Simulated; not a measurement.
# BH4 (doublet): the correlation ladder at distance B1–H5 = 1.692 Å, cc-pVDZ, part 2 of 2

Gaussian basis; cc-pVDZ, core rule «outside noble gas», up to 1 orbitals frozen. The steps go on from the part before.

## (13) CASSCF and NEVPT2, 3 electrons in 3 orbitals

in.yaml

```yaml
crystal:
  periodic: [false, false, false]
  atoms:
    - {symbol: B, position_ang: [-0.011087, 0.021349, 0.021145]}
    - {symbol: H, position_ang: [0.403598, 0.833844, 0.831798]}
    - {symbol: H, position_ang: [-0.435414, -0.786345, 0.831606]}
    - {symbol: H, position_ang: [-0.423899, 0.829995, -0.794298]}
    - {symbol: H, position_ang: [0.574637, -1.106480, -1.095902]}
basis:
  gaussian: {orbitals: cc-pVDZ}
magnetization: {spin_polarized: false, initial_magnetization: 1}
correlation: {method: sc_nevpt2, electrons: outside_noble_gas, active_space: {window: {electrons: 3, orbitals: 3}}}
```

Started as:

```bash
> dft run in.yaml --threads 1 --pin off --events-out ev --progress --plain --max-ram 3840MiB --backend cpu
```

Log:

```text
Functional definition: HF
  name "HF"
  cite "Fock, Z. Phys. 61, 126 (1930) doi:10.1007/BF01340294"
  parent pbe
  exchange = exact_x
  correlation = 0
302 factors; integrals over basis functions are off by at most 1.4e-3 eV
mean field evaluation 1: about -729.5539 eV, gradient 9.8e0 eV
mean field evaluation 2: about -729.5540 eV, gradient 9.8e0 eV
mean field evaluation 4: about -730.1333 eV, gradient 1.4e0 eV
mean field evaluation 8: about -730.2569 eV, gradient 8.6e-1 eV
mean field evaluation 16: about -728.6519 eV, gradient 4.8e0 eV
mean field -730.34306665 eV, -26.8396126552 hartree, gradient 8.1e-6 eV, S^2 0.750000; 1 other end points of the search recorded, 0 dependent functions left out
reference -730.34306665 eV, -26.8396126552 hartree; 5, 4 occupied and 29, 30 virtual orbitals, 302 factors
state -730.76036087 eV, -26.8549479347 hartree
state -730.76036087 eV, -26.8549479347 hartree; corrected -733.56995793 eV, -26.9581987224 hartree
Total energy: -733.56995793 eV, -26.9581987224 hartree
```

Run time: 0.37 s. Hardware: 1 thread of AMD EPYC 7R13, shared host.

From the report: 9 determinants; active occupations 1.96, 1.00, 0.04.

## (14) CASSCF and MRCISD+Q, 7 electrons in 8 orbitals

Changes to in.yaml since step 13:

```diff
@@ -11,2 +11,2 @@
 magnetization: {spin_polarized: false, initial_magnetization: 1}
-correlation: {method: sc_nevpt2, electrons: outside_noble_gas, active_space: {window: {electrons: 3, orbitals: 3}}}
+correlation: {method: fic_mrcisd_q, electrons: outside_noble_gas, active_space: {window: {electrons: 7, orbitals: 8}, shells: [{species: B, l: s, shell: 2}, {species: B, l: p, shell: 2}, {species: H, l: s, shell: 1}]}}
```

The command is unchanged.

Log, shortened:

```text
Functional definition: HF
  name "HF"
  cite "Fock, Z. Phys. 61, 126 (1930) doi:10.1007/BF01340294"
  parent pbe
[...]
633 factors; integrals over basis functions are off by at most 1.8e-7 eV
[...]
mean field -730.34307488 eV, -26.8396129575 hartree, gradient 7.7e-6 eV, S^2 0.750000; 1 other end points of the search recorded, 0 dependent functions left out
reference -730.34307488 eV, -26.8396129575 hartree; 5, 4 occupied and 29, 30 virtual orbitals, 633 factors
state -732.14283834 eV, -26.9057530447 hartree
contracted CI cycle   1: correlation 0.00000000 eV, 0.0000000000 hartree, residual 1.16e1 eV
contracted CI cycle   2: correlation -2.02094680 eV, -0.0742684251 hartree, residual 2.42e0 eV
contracted CI cycle   3: correlation -2.10570569 eV, -0.0773832566 hartree, residual 4.91e-1 eV
contracted CI cycle   4: correlation -2.10938143 eV, -0.0775183378 hartree, residual 1.17e-1 eV
contracted CI cycle   5: correlation -2.10957919 eV, -0.0775256054 hartree, residual 2.65e-2 eV
contracted CI cycle   6: correlation -2.10958896 eV, -0.0775259645 hartree, residual 5.73e-3 eV
contracted CI cycle   7: correlation -2.10958940 eV, -0.0775259804 hartree, residual 1.15e-3 eV
state -732.14283834 eV, -26.9057530447 hartree; corrected -734.33437940 eV, -26.9862906932 hartree
Total energy: -734.33437940 eV, -26.9862906932 hartree
Checks for a lower state left out: starts, orbital_swaps
```

Wall time 2.5 s (1 thread of AMD EPYC 7R13, shared host); peak memory 0.26 GiB.

From the report: 1,980 determinants; active occupations 1.98, 1.97, 1.94, 1.00, 0.05, 0.03, 0.02, 0.02.

## (15) CASSCF and MRCISD+Q(relaxed), 7 electrons in 8 orbitals

Changes to in.yaml since step 14:

```diff
@@ -11,2 +11,2 @@
 magnetization: {spin_polarized: false, initial_magnetization: 1}
-correlation: {method: fic_mrcisd_q, electrons: outside_noble_gas, active_space: {window: {electrons: 7, orbitals: 8}, shells: [{species: B, l: s, shell: 2}, {species: B, l: p, shell: 2}, {species: H, l: s, shell: 1}]}}
+correlation: {method: fic_mrcisd_q_relaxed, electrons: outside_noble_gas, active_space: {window: {electrons: 7, orbitals: 8}, shells: [{species: B, l: s, shell: 2}, {species: B, l: p, shell: 2}, {species: H, l: s, shell: 1}]}}
```

The command is unchanged.

Log, shortened:

```text
Functional definition: HF
  name "HF"
  cite "Fock, Z. Phys. 61, 126 (1930) doi:10.1007/BF01340294"
  parent pbe
[...]
633 factors; integrals over basis functions are off by at most 1.8e-7 eV
[...]
mean field -730.34307488 eV, -26.8396129575 hartree, gradient 7.7e-6 eV, S^2 0.750000; 1 other end points of the search recorded, 0 dependent functions left out
reference -730.34307488 eV, -26.8396129575 hartree; 5, 4 occupied and 29, 30 virtual orbitals, 633 factors
state -732.14283834 eV, -26.9057530447 hartree
contracted CI cycle   1: correlation 0.00000000 eV, 0.0000000000 hartree, residual 1.16e1 eV
contracted CI cycle   2: correlation -2.02094680 eV, -0.0742684251 hartree, residual 2.61e0 eV
contracted CI cycle   3: correlation -2.12192910 eV, -0.0779794561 hartree, residual 9.01e-1 eV
contracted CI cycle   4: correlation -2.13471485 eV, -0.0784493239 hartree, residual 3.42e-1 eV
contracted CI cycle   5: correlation -2.13684389 eV, -0.0785275646 hartree, residual 1.55e-1 eV
contracted CI cycle   6: correlation -2.13741506 eV, -0.0785485548 hartree, residual 9.01e-2 eV
contracted CI cycle   7: correlation -2.13764604 eV, -0.0785570429 hartree, residual 6.70e-2 eV
contracted CI cycle   8: correlation -2.13773607 eV, -0.0785603517 hartree, residual 3.19e-2 eV
contracted CI cycle   9: correlation -2.13775345 eV, -0.0785609902 hartree, residual 1.33e-2 eV
contracted CI cycle  10: correlation -2.13775628 eV, -0.0785610941 hartree, residual 5.28e-3 eV
contracted CI cycle  11: correlation -2.13775676 eV, -0.0785611117 hartree, residual 2.20e-3 eV
contracted CI cycle  12: correlation -2.13775685 eV, -0.0785611153 hartree, residual 1.06e-3 eV
state -732.14283834 eV, -26.9057530447 hartree; corrected -734.36643145 eV, -26.9874685845 hartree
Total energy: -734.36643145 eV, -26.9874685845 hartree
Checks for a lower state left out: starts, orbital_swaps
```

It took 2.8 s on 1 thread of AMD EPYC 7R13, shared host; peak memory 0.26 GiB.

From the report: 1,980 determinants; active occupations 1.98, 1.97, 1.94, 1.00, 0.05, 0.03, 0.02, 0.02.

## (16) CASSCF and NEVPT2, 7 electrons in 8 orbitals

Changes to in.yaml since step 15:

```diff
@@ -11,2 +11,2 @@
 magnetization: {spin_polarized: false, initial_magnetization: 1}
-correlation: {method: fic_mrcisd_q_relaxed, electrons: outside_noble_gas, active_space: {window: {electrons: 7, orbitals: 8}, shells: [{species: B, l: s, shell: 2}, {species: B, l: p, shell: 2}, {species: H, l: s, shell: 1}]}}
+correlation: {method: sc_nevpt2, electrons: outside_noble_gas, active_space: {window: {electrons: 7, orbitals: 8}, shells: [{species: B, l: s, shell: 2}, {species: B, l: p, shell: 2}, {species: H, l: s, shell: 1}]}}
```

The command is unchanged.

Log:

```text
Functional definition: HF
  name "HF"
  cite "Fock, Z. Phys. 61, 126 (1930) doi:10.1007/BF01340294"
  parent pbe
  exchange = exact_x
  correlation = 0
633 factors; integrals over basis functions are off by at most 1.8e-7 eV
mean field evaluation 1: about -729.5539 eV, gradient 9.8e0 eV
mean field evaluation 2: about -729.5540 eV, gradient 9.8e0 eV
mean field evaluation 4: about -730.1333 eV, gradient 1.4e0 eV
mean field evaluation 8: about -730.2571 eV, gradient 8.6e-1 eV
mean field evaluation 16: about -728.6519 eV, gradient 4.8e0 eV
mean field -730.34307488 eV, -26.8396129575 hartree, gradient 7.7e-6 eV, S^2 0.750000; 1 other end points of the search recorded, 0 dependent functions left out
reference -730.34307488 eV, -26.8396129575 hartree; 5, 4 occupied and 29, 30 virtual orbitals, 633 factors
state -732.14283834 eV, -26.9057530447 hartree
state -732.14283834 eV, -26.9057530447 hartree; corrected -733.74238250 eV, -26.9645352086 hartree
Total energy: -733.74238250 eV, -26.9645352086 hartree
Checks for a lower state left out: starts, orbital_swaps
```

Wall time 1.6 s (1 thread of AMD EPYC 7R13, shared host).

From the report: 1,980 determinants; active occupations 1.98, 1.97, 1.94, 1.00, 0.05, 0.03, 0.02, 0.02.

## (17) Full CI

Changes to in.yaml since step 16:

```diff
@@ -11,2 +11,2 @@
 magnetization: {spin_polarized: false, initial_magnetization: 1}
-correlation: {method: sc_nevpt2, electrons: outside_noble_gas, active_space: {window: {electrons: 7, orbitals: 8}, shells: [{species: B, l: s, shell: 2}, {species: B, l: p, shell: 2}, {species: H, l: s, shell: 1}]}}
+correlation: {method: fci, electrons: outside_noble_gas}
```

Started as:

```bash
> dft run in.yaml --threads 2 --pin off --events-out ev --progress --plain --max-ram 34560MiB --backend cuda --devices 0, --max-vram 37GiB
```

Log:

```text
Functional definition: HF
  name "HF"
  cite "Fock, Z. Phys. 61, 126 (1930) doi:10.1007/BF01340294"
  parent pbe
  exchange = exact_x
  correlation = 0
633 factors; integrals over basis functions are off by at most 1.8e-7 eV
mean field evaluation 1: about -729.5539 eV, gradient 9.8e0 eV
mean field evaluation 2: about -729.5540 eV, gradient 9.8e0 eV
mean field evaluation 4: about -730.1333 eV, gradient 1.4e0 eV
mean field evaluation 8: about -730.2572 eV, gradient 8.6e-1 eV
mean field evaluation 16: about -728.6519 eV, gradient 4.8e0 eV
mean field -730.34307488 eV, -26.8396129575 hartree, gradient 7.8e-6 eV, S^2 0.750000; 1 other end points of the search recorded, 0 dependent functions left out
mean field evaluation 32: about -730.4189 eV, gradient 1.1e0 eV
1 core orbitals not correlated: weight in the atoms' cores, before any rotation towards them, 1.000 or more for the frozen orbitals, at most 0.000 for the correlated occupied ones
reference -730.34307488 eV, -26.8396129575 hartree; 4, 3 occupied and 29, 30 virtual orbitals, 633 factors
state -734.35129180 eV, -26.9869122125 hartree
Total energy: -734.35129180 eV, -26.9869122125 hartree
```

Run time: 12 s. Hardware: 1 × H100 (card shared with other runs) with 2 threads of AMD EPYC 7R13, shared host; peak host memory 0.88 GiB.

From the report: 111,624,920 determinants, symmetry A'.

## (18) How many determinants matter

Natural occupations of the FCI state about the gap (report; correlated orbitals 1 to 10): 1.962, 1.948, 1.918, 1.000, 0.048, 0.028, 0.018, 0.018, 0.010, 0.009. The count of effectively unpaired electrons, Σ n²(2 − n)², is 1.06; a single determinant of this spin has 1.

## (19) Misses and costs

The yardstick is full CI for this spin, exact in this basis with these frozen cores. Rows without a time come out of other runs: HF, MP2 and CCSD of CCSD(T), CCSDT of CCSDT(Q), CASSCF and MRCISD of the multireference runs. The times of RCCSD(T), UCCSD(T) include forces.

Differences are taken before rounding.

| method | energy from the lowest RHF (meV) | from FCI (meV) | time |
| --- | --- | --- | --- |
| RHF | 0.0 | +4008.2 |  |
| UHF | -168.8 | +3839.5 |  |
| RMP2 | -2955.8 | +1052.5 |  |
| UMP2 | -3041.7 | +966.6 |  |
| CISD | -3662.1 | +346.1 | 0.5 s |
| RCCSD | -3885.0 | +123.2 |  |
| UCCSD | -3887.1 | +121.1 |  |
| RCCSD(T) | -3976.2 | +32.0 | 1.2 s |
| UCCSD(T) | -3975.1 | +33.2 | 1.5 s |
| BCCD(T) | -3979.4 | +28.8 | 1.1 s |
| RCCSDT | -4004.5 | +3.7 |  |
| UCCSDT | -4004.5 | +3.8 |  |
| CISDTQ | -4000.6 | +7.6 | 4.8 s (GPU) |
| RCCSDT(Q) | -4007.4 | +0.8 | 8 s |
| UCCSDT(Q) | -4007.6 | +0.7 | 7 s |
| RCCSDTQ | -4008.1 | +0.1 | 13 s (GPU) |
| UCCSDTQ | -4008.2 | 0.0 | 19 s (GPU) |
| CASSCF pair | -417.3 | +3590.9 |  |
| NEVPT2 pair | -3226.9 | +781.3 | 0.37 s |
| MRCISD pair | -3790.9 | +217.3 |  |
| MRCISD+Q pair | -4013.3 | -5.1 | 0.45 s |
| CASSCF valence | -1799.8 | +2208.5 |  |
| NEVPT2 valence | -3399.3 | +608.9 | 1.6 s |
| MRCISD valence | -3909.4 | +98.9 |  |
| MRCISD+Q valence | -3991.3 | +16.9 | 2.5 s |
| MRCISD+Q(relaxed) valence | -4023.4 | -15.1 | 2.8 s |
| FCI | -4008.2 | 0 | 12 s (GPU) |

Some runs used a GPU and others CPU threads alone; cost is compared among the CPU runs only.

Among the levels timed on like hardware, those that no quicker one beats, quickest first: NEVPT2 pair (0.37 s, +781.3 meV); MRCISD+Q pair (0.45 s, -5.1 meV); UCCSDT(Q) (7 s, +0.7 meV).

## (20) Results

This closing draws on all 2 parts.

| quantity | value |
| --- | --- |
| FCI below the RHF energy | -4.0082 eV |
| RMP2 from FCI | +1052.5 meV |
| UMP2 from FCI | +966.6 meV |
| RCCSD from FCI | +123.2 meV |
| RCCSD(T) from FCI | +32.0 meV |
| UCCSD(T) from FCI | +33.2 meV |
| RCCSDT(Q) from FCI | +0.8 meV |
| UCCSDT(Q) from FCI | +0.7 meV |
| NEVPT2 pair from FCI | +781.3 meV |
| MRCISD+Q pair from FCI | -5.1 meV |
| NEVPT2 valence from FCI | +608.9 meV |
| levels within 1 kcal/mol (43 meV) | RCCSD(T), UCCSD(T), BCCD(T), RCCSDT, UCCSDT, CISDTQ, RCCSDT(Q), UCCSDT(Q), RCCSDTQ, UCCSDTQ, MRCISD+Q pair, MRCISD+Q valence, MRCISD+Q(relaxed) valence |
| T1 diagnostic | 0.082 |
| effectively unpaired electrons | 1.06 |

What this shows: RCCSD(T) misses by +32.0 meV, 0.8 % of the correlation energy. MRCISD+Q pair, MRCISD+Q(relaxed) valence fall below full CI: the +Q correction isn't variational, and the cores differ from full CI's. The occupations are near whole numbers, but T1 = 0.082 shows that the orbitals relax strongly. Of the multireference levels listed MRCISD+Q pair comes nearest in total energy (-5.1 meV), which doesn't show that its space is the better one. These misses are within one basis, not against nature; the frozen cores of restricted and unrestricted runs differ, which can shift their rows.

For cost: UCCSDT(Q) gets within 0.7 meV in 7 s; the quickest level in the cost chart, NEVPT2 pair, takes 0.37 s and misses by 781.3 meV.
